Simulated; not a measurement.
K$_{2}$S, first-principles data

K2S:
```yaml
crystal:
  lattice:
    - [0.00000, 3.71015, 3.71015]
    - [3.71015, 0.00000, 3.71015]
    - [3.71015, 3.71015, 0.00000]
  atoms:
    - { symbol: K, position: [0.25000, 0.25000, 0.25000] }
    - { symbol: K, position: [0.75000, 0.75000, 0.75000] }
    - { symbol: S, position: [0.00000, 0.00000, 0.00000] }
```

Space group Fm-3m (No. 225), anti-fluorite; conventional cell a = 7.4203 Å, b = 7.4203 Å, c = 7.4203 Å, α = 90.00°, β = 90.00°, γ = 90.00°.

Method: plane-wave PAW HSE06. The cell and atoms are relaxed at this level. Other levels are named where they apply.

Cell and energy:

- Volume per atom: 34.05 Å³
- Density: 1.79 g/cm³

Electronic structure:

Band gap: 3.29 eV (indirect)
Valence-band maximum: at X
Conduction-band minimum: at Γ
Smallest direct gap on the standard path: 3.47 eV

Mechanics:

Bulk modulus (Birch–Murnaghan fit): 19.6 GPa
Pressure derivative B′: 4.4

Charges:

- Bader charges: K +0.78, S -1.56 e

Measured values beside these (the calculation is for a static lattice, so differences also hold thermal and zero-point effects unless the basis says static lattice):

| quantity | measured | HSE06 | basis and source |
|---|---|---|---|
| a (Å) | 7.391 | 7.420 | temperature not stated; as given in Syrotyuk, Shved, Condensed Matter Physics (2015), arXiv:1510.06546 |

Symmetry was held in the HSE06 relaxation. The hybrid was solved on a coarse mesh, the path and, where they were found, the r²SCAN edge points; its band edges are the extreme levels among these.

Potentials: the later of the program's two PAW sets.
